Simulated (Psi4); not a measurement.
# C4H5N ((Z)-2-Butenenitrile) at B3LYP/6-31G(d) (spherical functions)

Aim: the energy change on altering one bond length of C4H5N ((Z)-2-Butenenitrile) at B3LYP/6-31G* (spherical functions), from 2 runs. The job is set up through a Python script.

Program for the calculation: Psi4 1.11.

2 further runs of the same task are left out: 2 set aside as unsound or not needed. Runs told in other sessions of the task aren't counted.

**Measured values to compare with.**

From NIST CCCBDB, for the gas: dipole moment 4.08 D.

The runs below are set against these values where they give the same quantity.

### 1 The molecule

C4H5N: 10 atoms, total charge 0, spin state singlet. As SMILES, `C/C=C\C#N`. The shape is that of a PBE0-D4/def2-TZVP optimisation.

Bond lengths: C1–C2 1.482 Å, C2–C3 1.335 Å, C3–C4 1.422 Å, C4–N5 1.153 Å, C1–H6 1.090 Å, C1–H7 1.094 Å, C1–H8 1.094 Å, C2–H9 1.087 Å, C3–H10 1.084 Å. Some angles: C1–C2–C3 125.9°, C2–C3–C4 122.8°, C3–C4–N5 179.4°, C1–C2–H9 117.0°, C3–C2–H9 117.1°, C2–C1–H6 112.1°, C2–C1–H7 110.3°, C2–C1–H8 110.3°, C2–C3–H10 121.1°, C4–C3–H10 116.1°.

### 2 Energy and gradient at B3LYP/6-31G(d) (spherical functions)

Input file run.py:

```python
import psi4

psi4.set_memory('2200 MB')
psi4.set_num_threads(1)
psi4.set_output_file('output.dat', False)

m = psi4.geometry("""
0 1
C     -0.874350    -0.903410     0.329390
C      0.499540    -0.370780     0.490720
C      1.000340     0.703190    -0.123930
C      0.245920     1.488860    -1.037750
N     -0.355550     2.133460    -1.780250
H     -1.464900    -0.309790    -0.368830
H     -0.841030    -1.937140    -0.028320
H     -1.388710    -0.925420     1.295110
H      1.158350    -0.903380     1.171210
H      2.020400     1.024390     0.052650
units angstrom
symmetry c1
no_reorient
no_com
""")

psi4.set_options({
    'puream': True,
    'e_convergence': 1e-09,
    'd_convergence': 1e-08,
    'scf_type': 'pk',
    'dft_radial_points': 99,
    'dft_spherical_points': 590,
})

e, wfn = psi4.gradient('b3lyp/6-31G*', return_wfn=True)
psi4.oeprop(wfn, 'DIPOLE', 'MULLIKEN_CHARGES', 'LOWDIN_CHARGES')
print('gradient / Eh bohr^-1')
print(e.np.round(6))
print(f'energy = {wfn.energy():.10f} Eh')
```

The run is started by

```console
$ python run.py
```

output.dat:

```text
Psi4 1.11 release

gradient() will perform analytic gradient computation.

   => Loading Basis Set <=

    Name: 6-31G*
    Role: ORBITAL
    Keyword: BASIS

         ---------------------------------------------------------
                                   SCF
                              RKS Reference
                        1 Threads,   2098 MiB Core
         ---------------------------------------------------------

  ==> Geometry <==

    Molecular point group: c1
    Full point group: C1

    Geometry (in Angstrom), charge = 0, multiplicity = 1:

       Center              X                  Y                   Z               Mass
    ------------   -----------------  -----------------  -----------------  -----------------
         C           -0.874350000000    -0.903410000000     0.329390000000    12.000000000000
         C            0.499540000000    -0.370780000000     0.490720000000    12.000000000000
         C            1.000340000000     0.703190000000    -0.123930000000    12.000000000000
         C            0.245920000000     1.488860000000    -1.037750000000    12.000000000000
         N           -0.355550000000     2.133460000000    -1.780250000000    14.003074004430
         H           -1.464900000000    -0.309790000000    -0.368830000000     1.007825032230
         H           -0.841030000000    -1.937140000000    -0.028320000000     1.007825032230
         H           -1.388710000000    -0.925420000000     1.295110000000     1.007825032230
         H            1.158350000000    -0.903380000000     1.171210000000     1.007825032230
         H            2.020400000000     1.024390000000     0.052650000000     1.007825032230

  Running in c1 symmetry.

  Rotational constants: A =      0.40401  B =      0.09578  C =      0.07854 [cm^-1]
  Rotational constants: A =  12111.78032  B =   2871.30553  C =   2354.57150 [MHz]
  Nuclear repulsion =  142.540530378907960

  Charge       = 0
  Multiplicity = 1
  Electrons    = 36
  Nalpha       = 18
  Nbeta        = 18

  ==> Algorithm <==

  SCF Algorithm Type is PK.
  DIIS enabled.
  MOM disabled.
  Fractional occupation disabled.
  Guess Type is SAD.
  Energy threshold   = 1.00e-09
  Density threshold  = 1.00e-08
  Integral threshold = 1.00e-12

  ==> Primary Basis <==

  Basis Set: 6-31G*
    Blend: 6-31G*
    Number of shells: 40
    Number of basis functions: 80
    Number of Cartesian functions: 85
    Spherical Harmonics?: true
    Max angular momentum: 2

  ==> DFT Potential <==

   => LibXC <=

    Version 7.1.2

   => Composite Functional: B3LYP <=

    B3LYP Hyb-GGA Exchange-Correlation Functional

    Deriv               =              1
    GGA                 =           TRUE
    Meta                =          FALSE

    Exchange Hybrid     =           TRUE
    MP2 Hybrid          =          FALSE

   => Exchange Functionals <=

    0.0800   Slater exchange
    0.7200         Becke 88

   => Exact (HF) Exchange <=

    0.2000               HF

   => Correlation Functionals <=

    0.1900   Vosko, Wilk & Nusair (VWN5_RPA)
    0.8100   Lee, Yang & Parr

   => LibXC Density Thresholds  <==

    XC_HYB_GGA_XC_B3LYP:  1.00E-15

   => Molecular Quadrature <=

    Radial Scheme          =       TREUTLER
    Pruning Scheme         =           NONE
    Nuclear Scheme         =       TREUTLER

    Blocking Scheme        =         OCTREE
    BS radius alpha        =              1
    Pruning alpha          =              1
    Radial Points          =             99
    Spherical Points       =            590
    Total Points           =         545686
    Total Blocks           =           3898
    Max Points             =            256
    Max Functions          =             79
    Weights Tolerance      =       1.00E-15

  ==> Integral Setup <==

  Using in-core PK algorithm.
   Calculation information:
      Number of atoms:                  10
      Number of AO shells:              40
      Number of primitives:             95
      Number of atomic orbitals:        85
      Number of basis functions:        80

      Integral cutoff                 1.00e-12
      Number of threads:                 1

  Performing in-core PK
  Using 10500840 doubles for integral storage.
  We computed 312265 shell quartets total.
  Whereas there are 336610 unique shell quartets.

  ==> DiskJK: Disk-Based J/K Matrices <==

    J tasked:                  Yes
    K tasked:                  Yes
    wK tasked:                  No
    Memory [MiB]:              506
    Schwarz Cutoff:          1E-12

  Cached 100.0% of DFT collocation blocks in 1.042 [GiB].

  Minimum eigenvalue in the overlap matrix is 1.5247129973E-03.
  Reciprocal condition number of the overlap matrix is 3.0445508984E-04.
    Using symmetric orthogonalization.

  ==> Pre-Iterations <==

  SCF Guess: Superposition of Atomic Densities via on-the-fly atomic UHF (no occupation information).

   -------------------------
    Irrep   Nso     Nmo
   -------------------------
     A         80      80
   -------------------------
    Total      80      80
   -------------------------

  ==> Iterations <==

                        Total Energy        Delta E     RMS |[F,P]|

   @RKS iter SAD:  -209.39032674275990   -2.09390e+02   0.00000e+00
   @RKS iter   1:  -209.84634867288139   -4.56022e-01   9.40299e-03 ADIIS/DIIS
   @RKS iter   2:  -209.70714273203217    1.39206e-01   1.16032e-02 ADIIS/DIIS
   @RKS iter   3:  -210.08776438670660   -3.80622e-01   4.46791e-03 ADIIS/DIIS
   @RKS iter   4:  -210.14676695524014   -5.90026e-02   7.15829e-04 ADIIS/DIIS
   @RKS iter   5:  -210.14815669163630   -1.38974e-03   1.94904e-04 ADIIS/DIIS
   @RKS iter   6:  -210.14826184952398   -1.05158e-04   9.80179e-05 DIIS
   @RKS iter   7:  -210.14829463776113   -3.27882e-05   1.74278e-05 DIIS
   @RKS iter   8:  -210.14829553080472   -8.93044e-07   4.06865e-06 DIIS
   @RKS iter   9:  -210.14829557745341   -4.66487e-08   8.08420e-07 DIIS
   @RKS iter  10:  -210.14829557917014   -1.71673e-09   2.38385e-07 DIIS
   @RKS iter  11:  -210.14829557935911   -1.88976e-10   2.10833e-08 DIIS
   @RKS iter  12:  -210.14829557936054   -1.42109e-12   5.48213e-09 DIIS
  Energy and wave function converged.

  ==> Post-Iterations <==

   Electrons on quadrature grid:
      Ntotal   =   35.9999956445 ; deviation = -4.356e-06

    Orbital Energies [Eh]
    ---------------------

    Doubly Occupied:

       1A    -14.330060     2A    -10.224692     3A    -10.223800
       4A    -10.220684     5A    -10.193610     6A     -0.905667
       7A     -0.829935     8A     -0.731461     9A     -0.624582
      10A     -0.516760    11A     -0.488094    12A     -0.437680
      13A     -0.404925    14A     -0.391855    15A     -0.368224
      16A     -0.354852    17A     -0.330398    18A     -0.273373

    Virtual:

      19A     -0.042050    20A      0.034472    21A      0.106204
      22A      0.119416    23A      0.121011    24A      0.146120
      25A      0.164533    26A      0.169924    27A      0.188561
      28A      0.294084    29A      0.346173    30A      0.399997
      31A      0.493090    32A      0.517291    33A      0.533576
      34A      0.591560    35A      0.594859    36A      0.607671
      37A      0.621575    38A      0.672539    39A      0.680211
      40A      0.682886    41A      0.748661    42A      0.767614
      43A      0.840950    44A      0.841491    45A      0.855095
      46A      0.864466    47A      0.880707    48A      0.925333
      49A      0.953862    50A      0.991684    51A      1.078328
      52A      1.154555    53A      1.243660    54A      1.317992
      55A      1.411064    56A      1.427377    57A      1.503046
      58A      1.540003    59A      1.547127    60A      1.626128
      61A      1.691437    62A      1.762029    63A      1.883241
      64A      1.931855    65A      1.938022    66A      1.953467
      67A      2.048655    68A      2.058508    69A      2.077476
      70A      2.206025    71A      2.289316    72A      2.292986
      73A      2.387743    74A      2.489924    75A      2.619405
      76A      2.708746    77A      2.820276    78A      2.829961
      79A      3.069089    80A      3.369329

    Final Occupation by Irrep:
              A
    DOCC [    18 ]
    NA   [    18 ]
    NB   [    18 ]

  @RKS Final Energy:  -210.14829557936054

   => Energetics <=

    Nuclear Repulsion Energy =            142.5405303789079596
    One-Electron Energy =                -563.9636423019085214
    Two-Electron Energy =                 235.9002527214842644
    DFT Exchange-Correlation Energy =     -24.6254363778442595
    Empirical Dispersion Energy =           0.0000000000000000
    VV10 Nonlocal Energy =                  0.0000000000000000
    Total Energy =                       -210.1482955793605356

Computation Completed

Properties will be evaluated at   0.000000,   0.000000,   0.000000 [a0]

Properties computed using the SCF density matrix

 Multipole Moments:

 ------------------------------------------------------------------------------------
     Multipole            Electronic (a.u.)      Nuclear  (a.u.)        Total (a.u.)
 ------------------------------------------------------------------------------------

 L = 1.  Multiply by 2.5417464519 to convert [e a0] to [Debye]
 Dipole X            :         -3.6940423            4.2026753            0.5086330
 Dipole Y            :        -33.9779035           32.8624129           -1.1154906
 Dipole Z            :         24.4768960          -23.4124784            1.0644176
 Magnitude           :                                                    1.6235799

 ------------------------------------------------------------------------------------

	total time  =         11 seconds =       0.18 minutes

         ------------------------------------------------------------
                                   SCF GRAD
         ------------------------------------------------------------

  ==> Geometry <==

    Molecular point group: c1
    Full point group: C1

    Geometry (in Angstrom), charge = 0, multiplicity = 1:

       Center              X                  Y                   Z               Mass
    ------------   -----------------  -----------------  -----------------  -----------------
         C           -0.874350000000    -0.903410000000     0.329390000000    12.000000000000
         C            0.499540000000    -0.370780000000     0.490720000000    12.000000000000
         C            1.000340000000     0.703190000000    -0.123930000000    12.000000000000
         C            0.245920000000     1.488860000000    -1.037750000000    12.000000000000
         N           -0.355550000000     2.133460000000    -1.780250000000    14.003074004430
         H           -1.464900000000    -0.309790000000    -0.368830000000     1.007825032230
         H           -0.841030000000    -1.937140000000    -0.028320000000     1.007825032230
         H           -1.388710000000    -0.925420000000     1.295110000000     1.007825032230
         H            1.158350000000    -0.903380000000     1.171210000000     1.007825032230
         H            2.020400000000     1.024390000000     0.052650000000     1.007825032230

  Nuclear repulsion =  142.540530378907960

  ==> Basis Set <==

  Basis Set: 6-31G*
    Blend: 6-31G*
    Number of shells: 40
    Number of basis functions: 80
    Number of Cartesian functions: 85
    Spherical Harmonics?: true
    Max angular momentum: 2

  ==> DirectJKGrad: Integral-Direct SCF Gradients <==

    Gradient:                    1
    J tasked:                  Yes
    K tasked:                  Yes
    wK tasked:                  No
    Integrals threads:           1
    Schwarz Cutoff:          1E-12

  ==> DFT Potential <==

   => LibXC <=

    Version 7.1.2

   => Composite Functional: B3LYP <=

    B3LYP Hyb-GGA Exchange-Correlation Functional

    Deriv               =              1
    GGA                 =           TRUE
    Meta                =          FALSE

    Exchange Hybrid     =           TRUE
    MP2 Hybrid          =          FALSE

   => Exchange Functionals <=

    0.0800   Slater exchange
    0.7200         Becke 88

   => Exact (HF) Exchange <=

    0.2000               HF

   => Correlation Functionals <=

    0.1900   Vosko, Wilk & Nusair (VWN5_RPA)
    0.8100   Lee, Yang & Parr

   => LibXC Density Thresholds  <==

    XC_HYB_GGA_XC_B3LYP:  1.00E-15

   => Molecular Quadrature <=

    Radial Scheme          =       TREUTLER
    Pruning Scheme         =           NONE
    Nuclear Scheme         =       TREUTLER

    Blocking Scheme        =         OCTREE
    BS radius alpha        =              1
    Pruning alpha          =              1
    Radial Points          =             99
    Spherical Points       =            590
    Total Points           =         545686
    Total Blocks           =           3898
    Max Points             =            256
    Max Functions          =             79
    Weights Tolerance      =       1.00E-15

  -Total Gradient:
     Atom            X                  Y                   Z
    ------   -----------------  -----------------  -----------------
       1        0.004385290767     0.002635096798    -0.000204255112
       2       -0.002840646166     0.004667991562    -0.004751040767
       3       -0.005490367608    -0.004889706545     0.001468046384
       4       -0.011762356019     0.010851198778    -0.013178436725
       5        0.014615319474    -0.015764316983     0.018119518527
       6        0.001461637806    -0.000704588016     0.001145403385
       7        0.000566959979     0.002400363607     0.000959752506
       8        0.001770788553     0.000168218119    -0.001953072753
       9       -0.000794290623     0.001174830731    -0.001226905248
      10       -0.001913968803    -0.000533339965    -0.000384082357

	total time  =          2 seconds =       0.03 minutes

Properties will be evaluated at   0.000000,   0.000000,   0.000000 [a0]
OEProp: No title given, name of density matrix used for the following properties is 'SCF density'

 Multipole Moments:

 ------------------------------------------------------------------------------------
     Multipole            Electronic (a.u.)      Nuclear  (a.u.)        Total (a.u.)
 ------------------------------------------------------------------------------------

 L = 1.  Multiply by 2.5417464519 to convert [e a0] to [Debye]
 Dipole X            :         -3.6940423            4.2026753            0.5086330
 Dipole Y            :        -33.9779035           32.8624129           -1.1154906
 Dipole Z            :         24.4768960          -23.4124784            1.0644176
 Magnitude           :                                                    1.6235799

 ------------------------------------------------------------------------------------
  Mulliken Charges: (a.u.)
   Center  Symbol    Alpha    Beta     Spin     Total
       1     C     3.25159  3.25159  0.00000 -0.50318
       2     C     3.02468  3.02468  0.00000 -0.04936
       3     C     3.07805  3.07805  0.00000 -0.15611
       4     C     2.92053  2.92053  0.00000  0.15894
       5     N     3.65889  3.65889  0.00000 -0.31778
       6     H     0.40601  0.40601  0.00000  0.18798
       7     H     0.41298  0.41298  0.00000  0.17403
       8     H     0.41300  0.41300  0.00000  0.17401
       9     H     0.42392  0.42392  0.00000  0.15217
      10     H     0.41035  0.41035  0.00000  0.17930

   Total alpha = 18.00000, Total beta = 18.00000, Total charge = -0.00000

  Lowdin Charges: (a.u.)
   Center  Symbol    Alpha    Beta     Spin     Total
       1     C     3.18358  3.18358  0.00000 -0.36716
       2     C     3.03549  3.03549  0.00000 -0.07098
       3     C     3.09268  3.09268  0.00000 -0.18535
       4     C     3.00771  3.00771  0.00000 -0.01542
       5     N     3.55101  3.55101  0.00000 -0.10201
       6     H     0.42523  0.42523  0.00000  0.14954
       7     H     0.42677  0.42677  0.00000  0.14647
       8     H     0.42677  0.42677  0.00000  0.14645
       9     H     0.43016  0.43016  0.00000  0.13968
      10     H     0.42061  0.42061  0.00000  0.15878

  Total alpha = 18.00000, Total beta = 18.00000, Total charge = -0.00000
```

The script printed:

```text
gradient / Eh bohr^-1
[[ 0.004385  0.002635 -0.000204]
 [-0.002841  0.004668 -0.004751]
 [-0.00549  -0.00489   0.001468]
 [-0.011762  0.010851 -0.013178]
 [ 0.014615 -0.015764  0.01812 ]
 [ 0.001462 -0.000705  0.001145]
 [ 0.000567  0.0024    0.00096 ]
 [ 0.001771  0.000168 -0.001953]
 [-0.000794  0.001175 -0.001227]
 [-0.001914 -0.000533 -0.000384]]
energy = -210.1482955794 Eh
```

Run time: 14 s. Hardware: 1 thread of AMD EPYC 9R45 (Zen 5), shared host; peak memory 1.4 GiB.

(Part 1 of 2 ends here.)
